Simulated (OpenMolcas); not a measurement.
**CHFO (formyl fluoride): r2SCAN50/cc-pVDZ**

Aim: the vertical electron affinity of CHFO (formyl fluoride) at r2SCAN50/cc-pVDZ, from 2 runs. 

The results are computed with OpenMolcas 26.06.

**What was measured.**

From NIST CCCBDB, for the gas: dipole moment 2.02 D.

How close the calculation comes is told below.

**1. The structure to begin with**

CHFO has 4 atoms, charge 0, and is taken as a singlet. SMILES: `O=CF`. Geometry: relaxed at PBE0-D4/def2-TZVP.

Bond lengths: O1–C2 1.174 Å, C2–F3 1.336 Å, C2–H4 1.097 Å. Angles: O1–C2–F3 122.9°, O1–C2–H4 127.8°, F3–C2–H4 109.3°.

**2. Energy and forces at r2SCAN50/cc-pVDZ**

Input file geom.xyz:

```xyz
4

O     -0.889340     0.201180     0.827740
C     -0.046400     0.067520     0.021620
F      0.585200    -1.091810    -0.181820
H      0.350540     0.823120    -0.667550
```

Input file job.inp:

```
>>> EXPORT MOLCAS_PRINT=2

&GATEWAY
 BasLib = $CurrDir
 Coord = geom.xyz
 Basis = cc-pVDZ
 Group = NoSym

&SEWARD

&SCF
 KSDFT = HYB_MGGA_XC_R2SCAN50
 PrOrbitals = 1 1

&ALASKA
```

The basis set cc-pVDZ is read from a file made from the Basis Set Exchange's data (not shown).

The run is started by

```sh
$ export MOLCAS_MEM=1860
$ pymolcas job.inp > job.log
```

The log of the run:

```text
--- Start Module: gateway ---
[...]
--- Stop Module: gateway /rc=_RC_ALL_IS_WELL_ ---
[...]
      Basis functions           47
[...]
--- Start Module: scf ---
[...]
       Convergence after  12 Iterations
[...]
::    Total KS-DFT energy                            -213.6202976126
[...]
      Total spin, S                                     0.0000000000
[...]
      Total electronic charge=   24.000000
      Total            charge=   -0.000000
[...]
      Dipole Moment (debye):
      Origin of the operator (angstrom)=   -0.0690   -0.3309    0.1952
                   X=  1.0787E+00               Y=  1.1112E+00               Z= -1.5165E+00           Total=  2.1674E+00
      Quadrupole Moment (debye*angstrom):
[...]
--- Stop Module: scf /rc=_RC_ALL_IS_WELL_ ---
[...]
--- Start Module: alaska ---
[...]
 *              Molecular gradients               *
 **************************************************
  Irreducible representation: a
 ------------------------------------------------------------------------------------------
                              X                       Y                       Z
 ------------------------------------------------------------------------------------------
  O1               -1.24748578662555E-02    3.03003846533656E-03    1.15318564804099E-02
  C2                4.77289710211348E-03    7.24695111114837E-03   -7.59068068861879E-03
  F3                7.04265907160107E-03   -1.15082061178420E-02   -2.80525833212231E-03
  H4                6.59301692551573E-04    1.23121654132863E-03   -1.13591745969410E-03
 ------------------------------------------------------------------------------------------
--- Stop Module: alaska /rc=_RC_ALL_IS_WELL_ ---
[...]
```

Wall time 4.8 s (1 thread of Arm Neoverse V1, shared host); peak memory 0.38 GiB.

**3. The doublet anion, same level**

geom.xyz is that of step 2.

Input file job.inp:

```
&GATEWAY
  BasLib=$CurrDir
  Coord=geom.xyz
  Basis=cc-pVDZ
  Group=NoSym

&SEWARD

&SCF
  UHF
  Charge=-1
  Spin=2
  KSDFT=HYB_MGGA_XC_R2SCAN50
  PrOrbitals=1 1

&ALASKA
```

The basis set cc-pVDZ is read from a file made from the Basis Set Exchange's data (not shown).

The run is started by

```sh
$ export MOLCAS_MEM=1860
$ pymolcas job.inp > job.log
```

The log of the run:

```text
--- Start Module: gateway ---
[...]
--- Stop Module: gateway /rc=_RC_ALL_IS_WELL_ ---
[...]
      Basis functions           47
[...]
--- Start Module: scf ---
[...]
       Convergence after  15 Iterations
[...]
::    Total KS-DFT energy                            -213.5384625262
[...]
      Total spin, S                                     0.5039206030
[...]
      Total electronic charge=   25.000000
      Total            charge=   -1.000000
[...]
      Dipole Moment (debye):
      Origin of the operator (angstrom)=   -0.0690   -0.3309    0.1952
                   X=  1.3931E+00               Y= -9.5725E-01               Z= -1.0537E+00           Total=  1.9918E+00
      Center of Charge (angstrom)
[...]
--- Stop Module: scf /rc=_RC_ALL_IS_WELL_ ---
[...]
--- Start Module: alaska ---
[...]
 *              Molecular gradients               *
 **************************************************
  Irreducible representation: a
 ------------------------------------------------------------------------------------------
                              X                       Y                       Z
 ------------------------------------------------------------------------------------------
  O1                1.49975439653909E-01   -1.79787993430702E-02   -1.45618358856872E-01
  C2               -8.90708751969163E-02   -6.45455610329893E-02    1.14931085638802E-01
  F3               -5.03933208765996E-02    9.65385534286973E-02    1.47044165832693E-02
  H4               -1.05112435803842E-02   -1.40141930526303E-02    1.59828566347775E-02
 ------------------------------------------------------------------------------------------
--- Stop Module: alaska /rc=_RC_ALL_IS_WELL_ ---
[...]
```

It took 7.2 s on 1 thread of Arm Neoverse V1, shared host; peak memory 0.38 GiB.

**4. Results**

At r2SCAN50/cc-pVDZ:

| quantity | value |
| --- | --- |
| singlet CHFO: total energy | -213.62030 Eh |
| singlet CHFO: dipole moment | 2.17 D |
| singlet CHFO: HOMO energy | -11.20 eV |
| singlet CHFO: LUMO energy | 0.75 eV |
| singlet CHFO: HOMO–LUMO gap | 11.94 eV |
| singlet CHFO: largest force on an atom | 0.887 eV/Å |
| doublet anion: total energy | -213.53846 Eh |
| doublet anion: HOMO energy (highest over α and β) | 3.79 eV |
| doublet anion: LUMO energy (lowest over α and β) | 10.17 eV |
| doublet anion: ⟨S²⟩ | 0.758 |
| vertical electron affinity (to the doublet anion) | -2.227 eV |

In words: This program's gradients are faulty for this kind of reference, so any forces in the log (doublet anion) can't be trusted; the energy can. The anion lies 2.23 eV (215 kJ/mol) above the neutral: the electron isn't bound at this level, and such a value depends on the basis. Without diffuse functions anions come out too high. The largest force (singlet CHFO) is 0.89 eV/Å: the shape isn't a stationary point for this species at this level. Mulliken charges (singlet CHFO) run from -0.22 on O1 to +0.36 on C2. At r2SCAN50/cc-pVDZ: Experiment gives 2.02 D for the dipole moment (NIST CCCBDB), so the computed value is 0.15 D (7 %) too high. The HOMO (doublet anion) lies at positive energy, 3.79 eV; only total energies tell whether the electron is bound.
